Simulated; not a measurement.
# NaS+ (triplet): wave-function methods side by side at distance S1–Na2 = 3.428 Å, cc-pVDZ, part 2 of 2

Gaussian basis; cc-pVDZ, core rule «outside noble gas», up to 10 orbitals frozen. Earlier steps stand in the parts before.

**9. CASSCF and MRCISD+Q, 4 electrons in 4 orbitals**

File in.yaml:

```yaml
crystal:
  periodic: [false, false, false]
  atoms:
    - {symbol: S, position_ang: [0.000000, 0.000000, 0.000000]}
    - {symbol: Na, position_ang: [0.000000, 0.000000, 3.428000]}
basis:
  gaussian: {orbitals: cc-pVDZ}
total_charge: 1
magnetization: {spin_polarized: false, initial_magnetization: 2}
correlation: {method: fic_mrcisd_q, electrons: outside_noble_gas, active_space: {window: {electrons: 4, orbitals: 4}}}
```

Launch:

```console
$ dft run in.yaml --threads 1 --pin off --events-out ev --progress --plain --max-ram 2393MiB
```

The log of the run:

```text
Functional definition: HF
  name "HF"
  cite "Fock, Z. Phys. 61, 126 (1930) doi:10.1007/BF01340294"
  parent pbe
  exchange = exact_x
  correlation = 0
359 factors; integrals over basis functions are off by at most 5.0e-4 eV
mean field evaluation 1: about -15215.6042 eV, gradient 1.0e1 eV
mean field evaluation 2: about -15215.6158 eV, gradient 1.0e1 eV
mean field evaluation 4: about -15216.0234 eV, gradient 5.5e-1 eV
mean field evaluation 8: about -15216.0258 eV, gradient 3.0e-4 eV
mean field evaluation 16: about -15215.6494 eV, gradient 1.2e-6 eV
mean field evaluation 32: about -15215.9944 eV, gradient 5.5e-1 eV
mean field -15216.02578525 eV, -559.1786338152 hartree, gradient 2.6e-6 eV, S^2 2.000000; 7 other end points of the search recorded, 0 dependent functions left out
reference -15216.02578525 eV, -559.1786338152 hartree; 14, 12 occupied and 22, 24 virtual orbitals, 359 factors
state -15216.35409196 eV, -559.1906988644 hartree
contracted CI cycle   1: correlation 0.00000000 eV, 0.0000000000 hartree, residual 1.18e1 eV
contracted CI cycle   2: correlation -2.50829232 eV, -0.0921780425 hartree, residual 1.61e0 eV
contracted CI cycle   3: correlation -2.55705780 eV, -0.0939701409 hartree, residual 2.55e-1 eV
contracted CI cycle   4: correlation -2.55857517 eV, -0.0940259032 hartree, residual 5.70e-2 eV
contracted CI cycle   5: correlation -2.55867024 eV, -0.0940293969 hartree, residual 2.23e-2 eV
contracted CI cycle   6: correlation -2.55868487 eV, -0.0940299347 hartree, residual 7.85e-3 eV
contracted CI cycle   7: correlation -2.55868634 eV, -0.0940299888 hartree, residual 2.29e-3 eV
contracted CI cycle   8: correlation -2.55868646 eV, -0.0940299931 hartree, residual 6.08e-4 eV
state -15216.35409196 eV, -559.1906988644 hartree; corrected -15219.04274281 eV, -559.2895049606 hartree
state -15216.22108168 eV, -559.1858108265 hartree
contracted CI cycle   1: correlation 0.00000000 eV, 0.0000000000 hartree, residual 1.20e1 eV
contracted CI cycle   2: correlation -2.55423018 eV, -0.0938662277 hartree, residual 2.20e0 eV
contracted CI cycle   3: correlation -2.65878658 eV, -0.0977086047 hartree, residual 5.70e-1 eV
contracted CI cycle   4: correlation -2.66611363 eV, -0.0979778688 hartree, residual 1.70e-1 eV
contracted CI cycle   5: correlation -2.66685724 eV, -0.0980051958 hartree, residual 6.35e-2 eV
contracted CI cycle   6: correlation -2.66696975 eV, -0.0980093305 hartree, residual 2.51e-2 eV
contracted CI cycle   7: correlation -2.66698667 eV, -0.0980099523 hartree, residual 9.62e-3 eV
contracted CI cycle   8: correlation -2.66698896 eV, -0.0980100366 hartree, residual 3.24e-3 eV
contracted CI cycle   9: correlation -2.66698920 eV, -0.0980100455 hartree, residual 1.08e-3 eV
state -15216.22108168 eV, -559.1858108265 hartree; corrected -15219.02780781 eV, -559.2889561095 hartree
state -15216.35409196 eV, -559.1906988644 hartree; corrected -15219.04274281 eV, -559.2895049606 hartree
2 active orbitals were swapped for others, from the solution at -15216.22106370 eV, -559.1858101659 hartree to that at -15216.35407680 eV, -559.1906983071 hartree; typed "places" are swapped only where nearly empty or full, and so, without "given_window_search", are "orbital_numbers", "shells" and a window whose orbitals a file names under [Active]
Total energy: -15219.04274281 eV, -559.2895049606 hartree
```

It took 2.5 s on 1 thread of Arm Neoverse V1, shared host.

From the report: 20 determinants; active occupations 1.99, 1.00, 1.00, 0.01.

**10. CASSCF and NEVPT2, 4 electrons in 4 orbitals**

Changes to in.yaml since step 9:

```diff
@@ -9,2 +9,2 @@
 magnetization: {spin_polarized: false, initial_magnetization: 2}
-correlation: {method: fic_mrcisd_q, electrons: outside_noble_gas, active_space: {window: {electrons: 4, orbitals: 4}}}
+correlation: {method: sc_nevpt2, electrons: outside_noble_gas, active_space: {window: {electrons: 4, orbitals: 4}}}
```

Same command.

The log of the run:

```text
Functional definition: HF
  name "HF"
  cite "Fock, Z. Phys. 61, 126 (1930) doi:10.1007/BF01340294"
  parent pbe
  exchange = exact_x
  correlation = 0
359 factors; integrals over basis functions are off by at most 5.0e-4 eV
mean field evaluation 1: about -15215.6042 eV, gradient 1.0e1 eV
mean field evaluation 2: about -15215.6158 eV, gradient 1.0e1 eV
mean field evaluation 4: about -15216.0234 eV, gradient 5.5e-1 eV
mean field evaluation 8: about -15216.0258 eV, gradient 3.0e-4 eV
mean field evaluation 16: about -15215.6494 eV, gradient 1.2e-6 eV
mean field evaluation 32: about -15215.9944 eV, gradient 5.5e-1 eV
mean field -15216.02578525 eV, -559.1786338152 hartree, gradient 2.6e-6 eV, S^2 2.000000; 7 other end points of the search recorded, 0 dependent functions left out
reference -15216.02578525 eV, -559.1786338152 hartree; 14, 12 occupied and 22, 24 virtual orbitals, 359 factors
state -15216.35409196 eV, -559.1906988644 hartree
state -15216.35409196 eV, -559.1906988644 hartree; corrected -15218.54487766 eV, -559.2712087538 hartree
state -15216.22108168 eV, -559.1858108265 hartree
state -15216.22108168 eV, -559.1858108265 hartree; corrected -15218.51374253 eV, -559.2700645590 hartree
state -15216.35409196 eV, -559.1906988644 hartree; corrected -15218.54487766 eV, -559.2712087538 hartree
2 active orbitals were swapped for others, from the solution at -15216.22106370 eV, -559.1858101659 hartree to that at -15216.35407680 eV, -559.1906983071 hartree; typed "places" are swapped only where nearly empty or full, and so, without "given_window_search", are "orbital_numbers", "shells" and a window whose orbitals a file names under [Active]
Total energy: -15218.54487766 eV, -559.2712087538 hartree
```

Run time: 2 s. Hardware: 1 thread of Arm Neoverse V1, shared host.

From the report: 20 determinants; active occupations 1.99, 1.00, 1.00, 0.01.

**11. Full CI**

Changes to in.yaml since step 10:

```diff
@@ -9,2 +9,2 @@
 magnetization: {spin_polarized: false, initial_magnetization: 2}
-correlation: {method: sc_nevpt2, electrons: outside_noble_gas, active_space: {window: {electrons: 4, orbitals: 4}}}
+correlation: {method: fci, electrons: outside_noble_gas}
```

The command is unchanged.

The log of the run:

```text
Functional definition: HF
  name "HF"
  cite "Fock, Z. Phys. 61, 126 (1930) doi:10.1007/BF01340294"
  parent pbe
  exchange = exact_x
  correlation = 0
654 factors; integrals over basis functions are off by at most 9.6e-8 eV
mean field evaluation 1: about -15215.6045 eV, gradient 1.0e1 eV
mean field evaluation 2: about -15215.6153 eV, gradient 1.0e1 eV
mean field evaluation 4: about -15216.0234 eV, gradient 5.5e-1 eV
mean field evaluation 8: about -15216.0258 eV, gradient 2.8e-4 eV
mean field evaluation 16: about -15215.6494 eV, gradient 1.1e-6 eV
mean field evaluation 32: about -15215.9944 eV, gradient 5.5e-1 eV
mean field -15216.02580059 eV, -559.1786343790 hartree, gradient 1.3e-6 eV, S^2 2.000000; 7 other end points of the search recorded, 0 dependent functions left out
mean field evaluation 64: about -15216.1423 eV, gradient 5.8e-1 eV
mean field evaluation 96: about -15215.7557 eV, gradient 1.0e-4 eV
determinant -15216.02580059 eV, -559.1786343790 hartree, with singles and doubles -15218.96886388 eV, -559.2867899601 hartree
determinant -15215.64937225 eV, -559.1648008925 hartree, with singles and doubles -15218.57807119 eV, -559.2724285936 hartree
determinant -15216.02580059 eV, -559.1786343790 hartree, with singles and doubles -15218.97067363 eV, -559.2868564671 hartree
determinant -15215.64937225 eV, -559.1648008925 hartree, with singles and doubles -15218.57943634 eV, -559.2724787620 hartree
10 core orbitals not correlated: weight in the atoms' cores, before any rotation towards them, 1.000 or more for the frozen orbitals, at most 0.000 for the correlated occupied ones
reference -15216.02580059 eV, -559.1786343790 hartree; 4, 2 occupied and 22, 24 virtual orbitals, 654 factors
state -15219.02412308 eV, -559.2888206981 hartree
Total energy: -15219.02412308 eV, -559.2888206981 hartree
```

Run time: 14 s. Hardware: 1 thread of Arm Neoverse V1, shared host.

From the report: 1,689,344 determinants, symmetry A2.

**12. How many determinants matter**

Natural occupations of the FCI state about the gap (report; correlated orbitals 1 to 10): 1.961, 1.954, 0.994, 0.994, 0.018, 0.013, 0.013, 0.013, 0.011, 0.011. The count of effectively unpaired electrons, Σ n²(2 − n)², is 2.02; a single determinant of this spin has 2.

**13. Misses and costs**

The yardstick is full CI for this spin, exact in this basis with these frozen cores. Rows without a time come out of other runs: HF, MP2 and CCSD of CCSD(T), CCSDT of CCSDT(Q), CASSCF and MRCISD of the multireference runs. The times of RCCSD(T), UCCSD(T) include forces.

Differences are taken before rounding.

```tsv
method	energy from the lowest RHF (meV)	from FCI (meV)	time
RHF	0.0	+2998.3	
UHF	-122.0	+2876.3	
RMP2	-2447.8	+550.6	
UMP2	-2430.1	+568.2	
CISD	-2876.7	+121.6	0.96 s
RCCSD	-2945.2	+53.1	
UCCSD	-2948.5	+49.8	
RCCSD(T)	-2985.3	+13.0	1.9 s
UCCSD(T)	-2986.2	+12.1	1.6 s
BCCD(T)	-2985.7	+12.6	1.4 s
RCCSDT	-2994.9	+3.4	
UCCSDT	-2995.3	+3.0	
RCCSDT(Q)	-2998.0	+0.3	4.2 s
UCCSDT(Q)	-2998.3	+0.1	3.8 s
CASSCF pair	-328.3	+2670.0	
NEVPT2 pair	-2519.1	+479.2	2 s
MRCISD pair	-2887.0	+111.3	
MRCISD+Q pair	-3017.0	-18.6	2.5 s
FCI	-2998.3	0	14 s
```

Among the levels timed on like hardware and quicker than the yardstick, those that no quicker one beats, quickest first: CISD (0.96 s, +121.6 meV); BCCD(T) (1.4 s, +12.6 meV); UCCSD(T) (1.6 s, +12.1 meV); UCCSDT(Q) (3.8 s, +0.1 meV).

**14. Outcome**

What follows sums up all 2 parts.

```
                         quantity                                                                             value
         FCI below the RHF energy                                                                        -2.9983 eV
                    RMP2 from FCI                                                                        +550.6 meV
                    UMP2 from FCI                                                                        +568.2 meV
                   RCCSD from FCI                                                                         +53.1 meV
                RCCSD(T) from FCI                                                                         +13.0 meV
                UCCSD(T) from FCI                                                                         +12.1 meV
               RCCSDT(Q) from FCI                                                                          +0.3 meV
               UCCSDT(Q) from FCI                                                                          +0.1 meV
             NEVPT2 pair from FCI                                                                        +479.2 meV
           MRCISD+Q pair from FCI                                                                         -18.6 meV
levels within 1 kcal/mol (43 meV)  RCCSD(T), UCCSD(T), BCCD(T), RCCSDT, UCCSDT, RCCSDT(Q), UCCSDT(Q), MRCISD+Q pair
                    T1 diagnostic                                                                             0.017
   effectively unpaired electrons                                                                              2.02
```

What this shows: RCCSD(T) lands +13.0 meV from the yardstick (0.4 % of the correlation energy). MRCISD+Q pair falls below full CI: the +Q correction isn't variational, and the cores differ from full CI's. One determinant dominates. Of the multireference levels listed MRCISD+Q pair comes nearest in total energy (-18.6 meV), which doesn't show that its space is the better one. These misses are within one basis, not against nature; the frozen cores of restricted and unrestricted runs differ, which can shift their rows.

UCCSDT(Q) reaches 0.1 meV from the reference in 3.8 s, where FCI took 14 s; the quickest level in the cost chart, CISD, takes 0.96 s and misses by 121.6 meV.
